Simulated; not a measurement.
# SiH3 (doublet): correlated methods under varied settings

Aim: run SiH3 (doublet) at one geometry under a spread of methods and options, and see what each costs and gives.

Program: an electronic-structure code, Gaussian basis. Level of theory: the settings change from run to run. These are calculated values, not measurements.

20 further runs of the same task are left out: 2 for a known fault of the program, 10 that didn't finish, 8 set aside as unsound or not needed.

## Step 1: What is computed

The geometry is a PBE0/def2-TZVP stationary point (not a proven minimum).

4 atoms, charge 0, spin multiplicity 2.

Atoms are counted from 1 here; the program's logs count them from 0.

Bond lengths: Si1–H2 1.486 Å, Si1–H3 1.486 Å, Si1–H4 1.486 Å. Angles: H2–Si1–H3 111.3°, H2–Si1–H4 111.3°, H3–Si1–H4 111.3°.

## Step 2: CCSD/def2-mTZVP

The input, in.yaml:

```yaml
crystal:
  periodic: [false, false, false]
  atoms:
    - {symbol: Si, position_ang: [0.000090, -0.000062, -0.043737]}
    - {symbol: H, position_ang: [1.415348, 0.014593, 0.409118]}
    - {symbol: H, position_ang: [-0.721058, 1.220018, 0.403029]}
    - {symbol: H, position_ang: [-0.696788, -1.232882, 0.406559]}
basis:
  gaussian: {orbitals: def2-mTZVP}
magnetization: {spin_polarized: true, initial_magnetization: 1}
hamiltonian: {xc: {name: PBE}}
correlation: {method: ccsd, electrons: valence}
output: {forces: true}
```

Started as:

```
$ dft run in.yaml --threads 1 --pin off --events-out ev --progress --plain --max-ram 2393MiB
```

Log:

```text
Functional definition: PBE
  name "PBE"
  cite "Perdew, Burke & Ernzerhof, Phys. Rev. Lett. 77, 3865 (1996) doi:10.1103/PhysRevLett.77.3865"
  parent pbe
  parameter kappa = 0.804
  parameter beta = 0.06672455060314922
  exchange = pbe_x(kappa = kappa, mu = beta*pi^2/3)
  correlation = pbe_c(beta = beta)
292 factors; integrals over basis functions are off by at most 7.1e-4 eV
mean field evaluation 1: about -7919.7247 eV, gradient 8.4e0 eV
mean field evaluation 2: about -7919.7210 eV, gradient 8.4e0 eV
mean field evaluation 4: about -7920.3489 eV, gradient 6.4e-1 eV
mean field evaluation 8: about -7920.3510 eV, gradient 6.3e-3 eV
mean field evaluation 16: about -7920.3510 eV, gradient 4.3e-6 eV
mean field -7920.35095577 eV, -291.0675290179 hartree, gradient 4.3e-6 eV, S^2 0.752177; 0 other end points of the search recorded, 0 dependent functions left out
5 core orbitals not correlated: weight in the atoms' cores, before any rotation towards them, 1.000 or more for the frozen orbitals, at most 0.000 for the correlated occupied ones
reference -7907.91264876 eV, -290.6104296661 hartree; 4, 3 occupied and 22, 23 virtual orbitals, 292 factors
second order -2.03925002 eV of doubles, -0.16717385 eV of singles
cycle   1  -2.54459629 eV  change   -3.4e-1 eV  update   4.6e-2
cycle   2  -2.68959234 eV  change   -1.4e-1 eV  update   1.6e-2
cycle   3  -2.69666156 eV  change   -7.1e-3 eV  update   3.8e-3
cycle   4  -2.69710173 eV  change   -4.4e-4 eV  update   1.4e-3
cycle   5  -2.69699261 eV  change    1.1e-4 eV  update   5.8e-4
cycle   6  -2.69707764 eV  change   -8.5e-5 eV  update   1.7e-4
cycle   7  -2.69711628 eV  change   -3.9e-5 eV  update   4.8e-5
cycle   8  -2.69711926 eV  change   -3.0e-6 eV  update   1.3e-5
cycle   9  -2.69711665 eV  change    2.6e-6 eV  update   4.2e-6
the calculation of the forces begins
Total energy: -7910.60976541 eV, -290.7095468749 hartree
Atom 0 at     0.000090    -0.000062    -0.043737 Å, force    -0.000039     0.000017     0.012227 eV/Å
Atom 1 at     1.415348     0.014593     0.409118 Å, force     0.018938     0.000182    -0.004034 eV/Å
Atom 2 at    -0.721058     1.220018     0.403029 Å, force    -0.009612     0.016283    -0.004120 eV/Å
Atom 3 at    -0.696788    -1.232882     0.406559 Å, force    -0.009288    -0.016482    -0.004073 eV/Å
Dipole moment:     0.000083    -0.000057    -0.040143 e Å
```

It took 1.6 s on 1 thread of Arm Neoverse V1, shared host.

From the report: ⟨S²⟩ of the determinant 0.752 (pure doublet: 0.75); correlation -2.6971 eV; T1 0.016; largest double amplitude 0.03. The orbitals are Kohn-Sham ones, so correlation energy and T1 don't compare with those on Hartree-Fock orbitals.

## Step 3: HF/aug-cc-pVDZ

in.yaml, as its differences from that of step 2:

```diff
@@ -8,6 +8,5 @@
 basis:
-  gaussian: {orbitals: def2-mTZVP}
+  gaussian: {orbitals: aug-cc-pVDZ}
 magnetization: {spin_polarized: true, initial_magnetization: 1}
-hamiltonian: {xc: {name: PBE}}
-correlation: {method: ccsd, electrons: valence}
-output: {forces: true}
+hamiltonian: {xc: hf}
+output: {orbitals: {seedname: orbitals}}
```

Same command.

Log:

```text
Functional definition: HF
  name "HF"
  cite "Fock, Z. Phys. 61, 126 (1930) doi:10.1007/BF01340294"
  parent pbe
  exchange = exact_x
  correlation = 0
626 factors; their error is unknown
mean field evaluation 1: about -7907.3482 eV, gradient 6.7e0 eV
mean field evaluation 2: about -7907.9334 eV, gradient 2.4e0 eV
mean field evaluation 4: about -7908.0399 eV, gradient 2.0e-1 eV
mean field evaluation 8: about -7908.3331 eV, gradient 2.5e-4 eV
mean field -7908.33308391 eV, -290.6258803728 hartree, gradient 1.6e-5 eV, S^2 0.754843; 0 other end points of the search recorded, 0 dependent functions left out
reference -7908.33308391 eV, -290.6258803728 hartree; 9, 8 occupied and 45, 46 virtual orbitals, 626 factors
Total energy: -7908.33308391 eV, -290.6258803728 hartree
```

It took 0.24 s on 1 thread of Arm Neoverse V1, shared host.

From the report: ⟨S²⟩ of the determinant 0.755 (pure doublet: 0.75).

## Step 4: CCSD on UHF/def2-TZVP

in.yaml, as its differences from that of step 3:

```diff
@@ -8,5 +8,4 @@
 basis:
-  gaussian: {orbitals: aug-cc-pVDZ}
+  gaussian: {orbitals: def2-TZVP}
 magnetization: {spin_polarized: true, initial_magnetization: 1}
-hamiltonian: {xc: hf}
-output: {orbitals: {seedname: orbitals}}
+correlation: {method: ccsd, electrons: outside_noble_gas}
```

Same command.

Log:

```text
Functional definition: HF
  name "HF"
  cite "Fock, Z. Phys. 61, 126 (1930) doi:10.1007/BF01340294"
  parent pbe
  exchange = exact_x
  correlation = 0
364 factors; integrals over basis functions are off by at most 1.2e-3 eV
mean field evaluation 1: about -7907.8781 eV, gradient 7.1e0 eV
mean field evaluation 2: about -7907.8853 eV, gradient 7.2e0 eV
mean field evaluation 4: about -7908.6200 eV, gradient 6.4e-1 eV
mean field evaluation 8: about -7908.6293 eV, gradient 5.4e-3 eV
mean field evaluation 16: about -7908.6135 eV, gradient 2.4e-1 eV
mean field -7908.62929631 eV, -290.6367659779 hartree, gradient 5.0e-6 eV, S^2 0.754873; 0 other end points of the search recorded, 0 dependent functions left out
5 core orbitals not correlated: weight in the atoms' cores, before any rotation towards them, 1.000 or more for the frozen orbitals, at most 0.000 for the correlated occupied ones
reference -7908.62929631 eV, -290.6367659779 hartree; 4, 3 occupied and 46, 47 virtual orbitals, 364 factors
second order -2.91560072 eV of doubles, -0.00000000 eV of singles
cycle   1  -3.45231231 eV  change   -5.4e-1 eV  update   5.5e-2
cycle   2  -3.65695914 eV  change   -2.0e-1 eV  update   2.1e-2
cycle   3  -3.66394236 eV  change   -7.0e-3 eV  update   6.1e-3
cycle   4  -3.66347032 eV  change    4.7e-4 eV  update   1.9e-3
cycle   5  -3.66313226 eV  change    3.4e-4 eV  update   7.7e-4
cycle   6  -3.66319493 eV  change   -6.3e-5 eV  update   2.6e-4
cycle   7  -3.66329983 eV  change   -1.0e-4 eV  update   7.6e-5
cycle   8  -3.66329604 eV  change    3.8e-6 eV  update   2.1e-5
cycle   9  -3.66329000 eV  change    6.0e-6 eV  update   6.8e-6
Total energy: -7912.29258631 eV, -290.7713894023 hartree
```

Wall time 0.78 s (1 thread of Arm Neoverse V1, shared host).

From the report: ⟨S²⟩ of the determinant 0.755 (pure doublet: 0.75); correlation -3.6633 eV; T1 0.015; largest double amplitude 0.03.

## Step 5: CCSD on UHF/STO-3G

in.yaml, as its differences from that of step 4:

```diff
@@ -8,4 +8,5 @@
 basis:
-  gaussian: {orbitals: def2-TZVP}
+  gaussian: {orbitals: STO-3G, fitting: {mean_field: def2-universal-jkfit}}
 magnetization: {spin_polarized: true, initial_magnetization: 1}
 correlation: {method: ccsd, electrons: outside_noble_gas}
+output: {forces: true}
```

Launched as before.

Log:

```text
Functional definition: HF
  name "HF"
  cite "Fock, Z. Phys. 61, 126 (1930) doi:10.1007/BF01340294"
  parent pbe
  exchange = exact_x
  correlation = 0
182 factors; integrals over basis functions are off by at most 7.5e-3 eV
mean field evaluation 1: about -7816.7091 eV, gradient 4.7e0 eV
mean field evaluation 2: about -7816.9923 eV, gradient 1.6e0 eV
mean field evaluation 4: about -7817.0461 eV, gradient 3.3e-1 eV
mean field evaluation 8: about -7816.7090 eV, gradient 4.7e0 eV
mean field -7817.04933156 eV, -287.2712643486 hartree, gradient 2.9e-6 eV, S^2 0.752461; 0 other end points of the search recorded, 0 dependent functions left out
5 core orbitals not correlated: weight in the atoms' cores, before any rotation towards them, 1.000 or more for the frozen orbitals, at most 0.000 for the correlated occupied ones
reference -7817.04933156 eV, -287.2712643486 hartree; 4, 3 occupied and 3, 4 virtual orbitals, 182 factors
second order -0.95333434 eV of doubles, -0.00000000 eV of singles
cycle   1  -1.28277072 eV  change   -3.3e-1 eV  update   4.9e-2
cycle   2  -1.47572134 eV  change   -1.9e-1 eV  update   1.9e-2
cycle   3  -1.47850588 eV  change   -2.8e-3 eV  update   3.7e-3
cycle   4  -1.48145045 eV  change   -2.9e-3 eV  update   1.4e-3
cycle   5  -1.48072225 eV  change    7.3e-4 eV  update   3.4e-4
cycle   6  -1.48116241 eV  change   -4.4e-4 eV  update   7.4e-5
cycle   7  -1.48103203 eV  change    1.3e-4 eV  update   2.0e-5
cycle   8  -1.48106070 eV  change   -2.9e-5 eV  update   6.0e-6
cycle   9  -1.48106029 eV  change    4.1e-7 eV  update   1.1e-6
the calculation of the forces begins
Total energy: -7818.53039185 eV, -287.3256923103 hartree
Atom 0 at     0.000090    -0.000062    -0.043737 Å, force     0.000008    -0.000018    -0.012498 eV/Å
Atom 1 at     1.415348     0.014593     0.409118 Å, force    -0.871334    -0.008618     0.002396 eV/Å
Atom 2 at    -0.721058     1.220018     0.403029 Å, force     0.443130    -0.750287     0.006137 eV/Å
Atom 3 at    -0.696788    -1.232882     0.406559 Å, force     0.428197     0.758923     0.003965 eV/Å
Dipole moment:     0.000233    -0.000161    -0.113510 e Å
```

It took 0.18 s on 1 thread of Arm Neoverse V1, shared host.

From the report: ⟨S²⟩ of the determinant 0.752 (pure doublet: 0.75); correlation -1.4811 eV; T1 0.004; largest double amplitude 0.07.

## Step 6: CCSDT on ROHF/def2-SVPD

The input, in.yaml:

```yaml
crystal:
  periodic: [false, false, false]
  atoms:
    - {symbol: Si, position_ang: [0.000090, -0.000062, -0.043737]}
    - {symbol: H, position_ang: [1.415348, 0.014593, 0.409118]}
    - {symbol: H, position_ang: [-0.721058, 1.220018, 0.403029]}
    - {symbol: H, position_ang: [-0.696788, -1.232882, 0.406559]}
basis:
  gaussian: {orbitals: def2-SVPD}
magnetization: {spin_polarized: false, initial_magnetization: 1}
correlation: {method: ccsdt, electrons: outside_noble_gas}
scf: {lower_state_search: light}
output: {forces: true}
```

Same command.

Log:

```text
Functional definition: HF
  name "HF"
  cite "Fock, Z. Phys. 61, 126 (1930) doi:10.1007/BF01340294"
  parent pbe
  exchange = exact_x
  correlation = 0
747 factors; integrals over basis functions are off by at most 1.3e-7 eV
mean field evaluation 1: about -7905.2296 eV, gradient 8.6e0 eV
mean field evaluation 2: about -7905.2295 eV, gradient 8.6e0 eV
mean field evaluation 4: about -7905.8543 eV, gradient 5.7e-1 eV
mean field evaluation 8: about -7905.8589 eV, gradient 2.9e-4 eV
mean field evaluation 16: about -7905.8589 eV, gradient 1.5e-6 eV
mean field -7905.85885400 eV, -290.5349541010 hartree, gradient 1.5e-6 eV, S^2 0.750000; 0 other end points of the search recorded, 0 dependent functions left out
5 core orbitals not correlated: weight in the atoms' cores, before any rotation towards them, 1.000 or more for the frozen orbitals, at most 0.000 for the correlated occupied ones
reference -7905.85885400 eV, -290.5349541010 hartree; 4, 3 occupied and 39, 40 virtual orbitals, 747 factors
second order -2.67804014 eV of doubles, -0.02504640 eV of singles
cycle   1  -3.23906896 eV  change   -5.4e-1 eV  update   5.9e-2
cycle   2  -3.51694591 eV  change   -2.8e-1 eV  update   2.5e-2
cycle   3  -3.53278659 eV  change   -1.6e-2 eV  update   8.1e-3
cycle   4  -3.53610661 eV  change   -3.3e-3 eV  update   3.6e-3
cycle   5  -3.53485706 eV  change    1.2e-3 eV  update   1.1e-3
cycle   6  -3.53418098 eV  change    6.8e-4 eV  update   5.2e-4
cycle   7  -3.53457585 eV  change   -3.9e-4 eV  update   2.0e-4
cycle   8  -3.53466740 eV  change   -9.2e-5 eV  update   6.6e-5
cycle   9  -3.53462804 eV  change    3.9e-5 eV  update   2.3e-5
cycle  10  -3.53462389 eV  change    4.1e-6 eV  update   8.6e-6
cycle  11  -3.53462815 eV  change   -4.3e-6 eV  update   3.6e-6
cycle  12  -3.53462839 eV  change   -2.4e-7 eV  update   1.3e-6
cycle  13  -3.53462857 eV  change   -1.8e-7 eV  update   5.6e-7
the calculation of the forces begins
Total energy: -7909.39348257 eV, -290.6648493050 hartree
Atom 0 at     0.000090    -0.000062    -0.043737 Å, force     0.000106    -0.000084    -0.059015 eV/Å
Atom 1 at     1.415348     0.014593     0.409118 Å, force     0.031550     0.000341     0.019739 eV/Å
Atom 2 at    -0.721058     1.220018     0.403029 Å, force    -0.016099     0.027218     0.019599 eV/Å
Atom 3 at    -0.696788    -1.232882     0.406559 Å, force    -0.015558    -0.027475     0.019677 eV/Å
Dipole moment:     0.000020    -0.000014    -0.009654 e Å
```

Run time: 54 s. Hardware: 1 thread of Arm Neoverse V1, shared host; peak memory 0.72 GiB.

From the report: correlation -3.5346 eV; T1 0.019; largest double amplitude 0.03.

## Step 7: The runs in one table

| level | correlated | functions | energy (eV) | time |
| --- | --- | --- | --- | --- |
| CCSD/def2-mTZVP (on PBE orbitals) | valence | 31 | -7910.6098 | 1.6 s |
| HF/aug-cc-pVDZ |  | 54 | -7908.3331 | 0.24 s |
| CCSD on UHF/def2-TZVP | outside noble gas | 55 | -7912.2926 | 0.78 s |
| CCSD on UHF/STO-3G | outside noble gas | 12 | -7818.5304 | 0.18 s |
| CCSDT on ROHF/def2-SVPD | outside noble gas | 48 | -7909.3935 | 54 s |

## Step 8: Outcome

| quantity | value |
| --- | --- |
| runs | 5 |
| quickest | CCSD on UHF/STO-3G, 0.18 s |
| slowest | CCSDT on ROHF/def2-SVPD, 54 s |

In words: Total energies in different bases, with other cores or another treatment of relativity can't be set against each other. CCSDT on ROHF/def2-SVPD took 300 times as long as CCSD on UHF/STO-3G; the jobs differ in more than the method.
